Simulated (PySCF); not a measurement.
# PBE/def2-TZVPPD run of HBS (hydrogen boron sulfide)

Aim: the energy change on altering one bond length of HBS (hydrogen boron sulfide) at PBE/def2-TZVPPD, from 2 runs. The job is set up through a Python script.

The results are computed with PySCF 2.14.0.

1 further run of the same task is left out (set aside as unsound or not needed).

**What was measured.**

From NIST CCCBDB, for the gas: dipole moment 1.3 D.

The runs below are set against these values where they give the same quantity.

### 1 Starting point

HBS: 3 atoms, total charge 0, spin state singlet. As SMILES, `B=S`. The shape is that of a PBE0-D4/def2-TZVP optimisation.

Bond lengths: B1–S2 1.598 Å, B1–H3 1.175 Å. Angles: S2–B1–H3 180.0°.

### 2 The energy at PBE/def2-TZVPPD

job.py

```python
from pyscf import gto, dft

mol = gto.M(
    atom='B -0.038660 -0.014560 0.134750; S 0.399170 0.147640 -1.393290; H -0.360510 -0.133080 1.258530',
    verbose=3,
    basis='def2-tzvppd',
    max_memory=1860,
    charge=0,
)

ks = dft.RKS(mol, xc='pbe')
ks.grids.level = 5
ks.conv_tol = 1e-10
ks.kernel()
if not ks.converged:
    ks = ks.newton().run(ks.mo_coeff, ks.mo_occ)

e_final = ks.e_tot
print('E(%s) = %.9f' % ('PBE', e_final))
```

On the command line:

```sh
$ OMP_NUM_THREADS=1 python job.py
```

Log:

```text
converged SCF energy = -423.45573740541
E(PBE) = -423.455737405
```

It took 6 s on 1 thread of Intel Xeon Platinum 8488C (Sapphire Rapids), shared host; peak memory 0.51 GiB.

### 3 The distorted shape at the same level

job.py

```python
from pyscf import gto, dft

molecule = gto.M(
    atom=[
    ('B', (0.009618, 0.003218, -0.033820)),
    ('S', (0.447448, 0.165418, -1.561860)),
    ('H', (-0.360510, -0.133080, 1.258530)),
],
    max_memory=1860,
    basis='def2-tzvppd',
    spin=0,
    verbose=4,
)

mf = dft.RKS(molecule, xc='pbe')
mf.grids.level = 5
mf.conv_tol = 1e-10
mf.kernel()
if not mf.converged:
    mf = mf.newton().run(mf.mo_coeff, mf.mo_occ)

etot = mf.e_tot
print('E(%s) = %.9f' % ('PBE', etot))
```

On the command line:

```sh
$ OMP_NUM_THREADS=1 python job.py
```

Log:

```text
PySCF version 2.14.0

[INPUT] num. atoms = 3
[INPUT] num. electrons = 22
[INPUT] charge = 0
[INPUT] spin (= nelec alpha-beta = 2S) = 0
[INPUT] symmetry False subgroup None
[INPUT] Mole.unit = angstrom
[INPUT] Symbol           X                Y                Z      unit          X                Y                Z       unit  Magmom
[INPUT]  1 B      0.009618000000   0.003218000000  -0.033820000000 AA    0.018175385866   0.006081138669  -0.063910537533 Bohr   0.0
[INPUT]  2 S      0.447448000000   0.165418000000  -1.561860000000 AA    0.845554174984   0.312594716073  -2.951487644913 Bohr   0.0
[INPUT]  3 H     -0.360510000000  -0.133080000000   1.258530000000 AA   -0.681265165167  -0.251484752657   2.378277019549 Bohr   0.0

nuclear repulsion = 31.3248548249189
number of shells = 37
number of NR pGTOs = 143
number of NR cGTOs = 105
basis = def2-tzvppd
ecp = {}

******** <class 'pyscf.dft.rks.RKS'> ********
method = RKS
initial guess = minao
damping factor = 0
level_shift factor = 0
DIIS = <class 'pyscf.scf.diis.CDIIS'>
diis_start_cycle = 1
diis_space = 8
diis_damp = 0
SCF conv_tol = 1e-10
SCF conv_tol_grad = None
SCF max_cycles = 50
direct_scf = True
direct_scf_tol = 1e-13
XC library pyscf.dft.libxc version 7.0.0
    S. Lehtola, C. Steigemann, M. J.T. Oliveira, and M. A.L. Marques.,  SoftwareX 7, 1–5 (2018)
XC functionals = pbe
    J. P. Perdew, K. Burke, and M. Ernzerhof.,  Phys. Rev. Lett. 77, 3865 (1996)
    J. P. Perdew, K. Burke, and M. Ernzerhof.,  Phys. Rev. Lett. 78, 1396 (1997)
    J. P. Perdew, K. Burke, and M. Ernzerhof.,  Phys. Rev. Lett. 77, 3865 (1996)
    J. P. Perdew, K. Burke, and M. Ernzerhof.,  Phys. Rev. Lett. 78, 1396 (1997)
radial grids:
    Treutler-Ahlrichs [JCP 102, 346 (1995); DOI:10.1063/1.469408] (M4) radial grids

becke partition: Becke, JCP 88, 2547 (1988); DOI:10.1063/1.454033
pruning grids: <function nwchem_prune>
grids dens level: 5
symmetrized grids: False
atomic radii adjust function: <function treutler_atomic_radii_adjust>
small_rho_cutoff = 0
Set gradient conv threshold to 1e-05
Initial guess from minao.
tot grids = 109752
init E= -423.484707535627
  HOMO = -0.323869043054172  LUMO = -0.105455986152288  gap/eV = 5.94332
cycle= 1 E= -423.423419721061  delta_E= 0.0613  |g|= 0.272  |ddm|= 1.45
  HOMO = -0.222195927140787  LUMO = -0.055676069682625  gap/eV = 4.53124
cycle= 2 E= -423.402394086081  delta_E= 0.021  |g|= 0.372  |ddm|= 0.583
  HOMO = -0.27502505355889  LUMO = -0.074644323906759  gap/eV = 5.45264
cycle= 3 E= -423.435162860238  delta_E= -0.0328  |g|= 0.178  |ddm|= 0.393
  HOMO = -0.274948809266064  LUMO = -0.0823634217189662  gap/eV = 5.24052
cycle= 4 E= -423.444165898103  delta_E= -0.009  |g|= 0.0569  |ddm|= 0.156
  HOMO = -0.274070941219152  LUMO = -0.0799062716610173  gap/eV = 5.28349
cycle= 5 E= -423.445250966227  delta_E= -0.00109  |g|= 0.00275  |ddm|= 0.0397
  HOMO = -0.274483828181955  LUMO = -0.0803277129777044  gap/eV = 5.28326
cycle= 6 E= -423.44525333314  delta_E= -2.37e-06  |g|= 0.000712  |ddm|= 0.00368
  HOMO = -0.27438537666701  LUMO = -0.0802248091263294  gap/eV = 5.28338
cycle= 7 E= -423.445253504258  delta_E= -1.71e-07  |g|= 0.000113  |ddm|= 0.000779
  HOMO = -0.274396264020199  LUMO = -0.0802282961989195  gap/eV = 5.28358
cycle= 8 E= -423.445253508785  delta_E= -4.53e-09  |g|= 5.2e-06  |ddm|= 8.78e-05
  HOMO = -0.274395565500244  LUMO = -0.0802280917078333  gap/eV = 5.28357
cycle= 9 E= -423.445253508794  delta_E= -9.49e-12  |g|= 6.31e-07  |ddm|= 6.39e-06
  HOMO = -0.274395566688604  LUMO = -0.0802280691735231  gap/eV = 5.28357
Extra cycle  E= -423.445253508794  delta_E= 2.27e-13  |g|= 7.03e-07  |ddm|= 9.76e-07
converged SCF energy = -423.445253508794
E(PBE) = -423.445253509
```

Run time: 6 s. Hardware: 1 thread of Intel Xeon Platinum 8488C (Sapphire Rapids), shared host; peak memory 0.51 GiB.

### 4 Results

At PBE/def2-TZVPPD:

| quantity | value |
| --- | --- |
| first shape: total energy | -423.45574 Eh |
| first shape: dipole moment | 1.23 D |
| first shape: HOMO energy | -7.43 eV |
| first shape: LUMO energy | -2.17 eV |
| first shape: HOMO–LUMO gap | 5.26 eV |
| distorted shape: total energy | -423.44525 Eh |
| distorted shape: dipole moment | 1.16 D |
| distorted shape: HOMO energy | -7.47 eV |
| distorted shape: LUMO energy | -2.18 eV |
| distorted shape: HOMO–LUMO gap | 5.28 eV |
| energy change with the B1–H3 bond stretched from 1.175 to 1.351 Å | 0.285 eV |

With the B1–H3 bond stretched from 1.175 to 1.351 Å the energy rises by 0.29 eV (6.6 kcal/mol). The first shape isn't relaxed at this level, so the change isn't measured from a minimum. The measured dipole moment is 1.30 D (NIST CCCBDB); the computed value is 0.07 D (5 %) too low.
